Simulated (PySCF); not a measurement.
**MgO (magnesium oxide) at B2PLYP/STO-3G**

What is the vertical ionisation energy of MgO (magnesium oxide) at B2PLYP/STO-3G? 

The results are computed with PySCF 2.14.0.

**1. Starting point**

MgO has 2 atoms, charge 0, and is taken as a singlet. As SMILES, `[O]=[Mg]`. The shape is that of a PBE0-D4/def2-TZVP optimisation.

Bond lengths: O1–Mg2 1.733 Å.

**2. The energy at B2PLYP/STO-3G**

run.py reads:

```python
from pyscf import gto, dft, mp

system = gto.Mole()
system.atom = '''
O      0.000000     0.000000    -0.045320
Mg     0.000000     0.000000     1.687290
'''
system.max_memory = 1860
system.spin = 0
system.basis = 'sto-3g'
system.verbose = 4
system.build()

calc0 = dft.RKS(system, xc='0.53*HF + 0.47*B88, 0.73*LYP')
calc0.grids.level = 5
calc0.conv_tol = 1e-10
calc0.kernel()
if not calc0.converged:
    calc0 = calc0.newton().run(calc0.mo_coeff, calc0.mo_occ)

pt = mp.MP2(calc0, frozen=2).run()
etot = calc0.e_tot + 0.27 * pt.e_corr
print('PT2 part  %.8f' % (0.27 * pt.e_corr))
print('E = %.10f Eh' % etot)
```

On the command line:

```sh
OMP_NUM_THREADS=1 python run.py
```

Log:

```text
PySCF version 2.14.0

[INPUT] num. atoms = 2
[INPUT] num. electrons = 20
[INPUT] charge = 0
[INPUT] spin (= nelec alpha-beta = 2S) = 0
[INPUT] symmetry False subgroup None
[INPUT] Mole.unit = angstrom
[INPUT] Symbol           X                Y                Z      unit          X                Y                Z       unit  Magmom
[INPUT]  1 O      0.000000000000   0.000000000000  -0.045320000000 AA    0.000000000000   0.000000000000  -0.085642387965 Bohr   0.0
[INPUT]  2 Mg     0.000000000000   0.000000000000   1.687290000000 AA    0.000000000000   0.000000000000   3.188515992717 Bohr   0.0

nuclear repulsion = 29.3205119722961
number of shells = 8
number of NR pGTOs = 42
number of NR cGTOs = 14
basis = sto-3g
ecp = {}

******** <class 'pyscf.dft.rks.RKS'> ********
method = RKS
initial guess = minao
damping factor = 0
level_shift factor = 0
DIIS = <class 'pyscf.scf.diis.CDIIS'>
diis_start_cycle = 1
diis_space = 8
diis_damp = 0
SCF conv_tol = 1e-10
SCF conv_tol_grad = None
SCF max_cycles = 50
direct_scf = True
direct_scf_tol = 1e-13
XC library pyscf.dft.libxc version 7.0.0
    S. Lehtola, C. Steigemann, M. J.T. Oliveira, and M. A.L. Marques.,  SoftwareX 7, 1–5 (2018)
XC functionals = 0.53*HF + 0.47*B88, 0.73*LYP
    A. D. Becke.,  Phys. Rev. A 38, 3098 (1988)
    C. Lee, W. Yang, and R. G. Parr.,  Phys. Rev. B 37, 785 (1988)
    B. Miehlich, A. Savin, H. Stoll, and H. Preuss.,  Chem. Phys. Lett. 157, 200 (1989)
radial grids:
    Treutler-Ahlrichs [JCP 102, 346 (1995); DOI:10.1063/1.469408] (M4) radial grids

becke partition: Becke, JCP 88, 2547 (1988); DOI:10.1063/1.454033
pruning grids: <function nwchem_prune>
grids dens level: 5
symmetrized grids: False
atomic radii adjust function: <function treutler_atomic_radii_adjust>
small_rho_cutoff = 0
Set gradient conv threshold to 1e-05
Initial guess from minao.
tot grids = 84624
init E= -271.107730872647
  HOMO = -0.423527905895344  LUMO = -0.0553452932097402  gap/eV = 10.01876
cycle= 1 E= -270.873115420594  delta_E= 0.235  |g|= 0.764  |ddm|= 2.35
  HOMO = 0.245887922274244  LUMO = 0.355788994716765  gap/eV = 2.99056
cycle= 2 E= -264.441773272076  delta_E= 6.43  |g|= 3.69  |ddm|= 5.46
  HOMO = 0.135310742910766  LUMO = 0.18566438184377  gap/eV = 1.37019
cycle= 3 E= -271.101501376743  delta_E= -6.66  |g|= 0.86  |ddm|= 3.93
  HOMO = 0.0774114009804986  LUMO = 0.210016233472498  gap/eV = 3.60836
cycle= 4 E= -271.09699389105  delta_E= 0.00451  |g|= 0.829  |ddm|= 0.34
  HOMO = 0.0399006207841015  LUMO = 0.203481339592405  gap/eV = 4.45126
cycle= 5 E= -271.200622906993  delta_E= -0.104  |g|= 0.583  |ddm|= 0.293
  HOMO = -0.0168041719970797  LUMO = 0.191847405899061  gap/eV = 5.67770
cycle= 6 E= -271.328400609773  delta_E= -0.128  |g|= 0.0547  |ddm|= 0.807
  HOMO = -0.0459026324901354  LUMO = 0.190134714255084  gap/eV = 6.42290
cycle= 7 E= -271.329748606997  delta_E= -0.00135  |g|= 0.0111  |ddm|= 0.0791
  HOMO = -0.0479242277461717  LUMO = 0.190115759722147  gap/eV = 6.47740
cycle= 8 E= -271.329818749414  delta_E= -7.01e-05  |g|= 0.00305  |ddm|= 0.0212
  HOMO = -0.0490120856361912  LUMO = 0.190152584415691  gap/eV = 6.50800
cycle= 9 E= -271.329827122195  delta_E= -8.37e-06  |g|= 0.000349  |ddm|= 0.0111
  HOMO = -0.0490433589315871  LUMO = 0.190192440628831  gap/eV = 6.50994
cycle= 10 E= -271.329827291776  delta_E= -1.7e-07  |g|= 6.41e-05  |ddm|= 0.00173
  HOMO = -0.0490605938054669  LUMO = 0.190203991455028  gap/eV = 6.51072
cycle= 11 E= -271.329827299472  delta_E= -7.7e-09  |g|= 2.89e-06  |ddm|= 0.00045
  HOMO = -0.0490608182310237  LUMO = 0.190204422908191  gap/eV = 6.51074
cycle= 12 E= -271.329827299486  delta_E= -1.39e-11  |g|= 5.03e-08  |ddm|= 1.97e-05
  HOMO = -0.0490608768674386  LUMO = 0.190204404197924  gap/eV = 6.51074
Extra cycle  E= -271.329827299486  delta_E= 5.68e-14  |g|= 9.99e-08  |ddm|= 2.61e-07
converged SCF energy = -271.329827299486

******** <class 'pyscf.mp.mp2.RMP2'> ********
nocc = 8, nmo = 12
frozen orbitals 2
E(RMP2) = -271.499356480418  E_corr = -0.169529180931752
E(SCS-RMP2) = -271.501128700374  E_corr = -0.17130140088817
E_corr(same-spin) = -0.0370772494960767
E_corr(oppo-spin) = -0.132451931435676
PT2 part  -0.04577288
E = -271.3756001783 Eh
```

Wall time 1.6 s (1 thread of Arm Neoverse V1, shared host); peak memory 0.16 GiB.

**3. The doublet cation**

calc.py reads:

```python
from pyscf import gto, dft, mp

mol = gto.M(
    atom='''
O        0.000000       0.000000      -0.045320
Mg       0.000000       0.000000       1.687290
''',
    max_memory=1860,
    spin=1,
    charge=1,
    basis='sto-3g',
    verbose=3,
)

mf = dft.UKS(mol)
mf.xc = '0.53*HF + 0.47*B88, 0.73*LYP'
mf.conv_tol = 1e-10
mf.grids.level = 5
mf.kernel()
if not mf.converged:
    mf = mf.newton().run(mf.mo_coeff, mf.mo_occ)

pt = mp.MP2(mf, frozen=2).run()
etot = mf.e_tot + 0.27 * pt.e_corr
print('PT2 part  %.8f' % (0.27 * pt.e_corr))
print('E = %.10f Eh' % etot)
```

On the command line:

```sh
OMP_NUM_THREADS=1 python calc.py
```

Log:

```text
WARN: HOMO -0.423527905895345 >= LUMO -0.423527905895344

converged SCF energy = -271.284578470253  <S^2> = 0.82662173  2S+1 = 2.0752077
E(UMP2) = -271.352987363755  E_corr = -0.0684088935018718
E(SCS-UMP2) = -271.353755802238  E_corr = -0.0691773319850937
PT2 part  -0.01847040
E = -271.3030488715 Eh
```

Run time: 2.1 s. Hardware: 1 thread of Arm Neoverse V1, shared host; peak memory 0.17 GiB.

**4. What came out**

At B2PLYP/STO-3G, 2 core orbitals frozen:

| quantity | value |
| --- | --- |
| singlet MgO: total energy | -271.37560 Eh |
| singlet MgO: dipole moment (SCF part) | 5.08 D |
| singlet MgO: HOMO energy (SCF part's orbitals) | -1.34 eV |
| singlet MgO: LUMO energy (SCF part's orbitals) | 5.18 eV |
| singlet MgO: HOMO–LUMO gap (SCF part's orbitals) | 6.51 eV |
| doublet cation: total energy | -271.30305 Eh |
| doublet cation: HOMO energy (SCF part's orbitals) (highest over α and β) | -11.66 eV |
| doublet cation: LUMO energy (SCF part's orbitals) (lowest over α and β) | -4.48 eV |
| doublet cation: ⟨S²⟩ | 0.827 |
| vertical ionisation energy (to the doublet cation) | 1.974 eV |

In words: Removing an electron at fixed nuclei costs 1.97 eV (190 kJ/mol). −ε(HOMO) before ionisation, 1.34 eV, is 0.64 eV below this ionisation energy. In a minimal basis such a difference can be off by several eV, whatever the method.
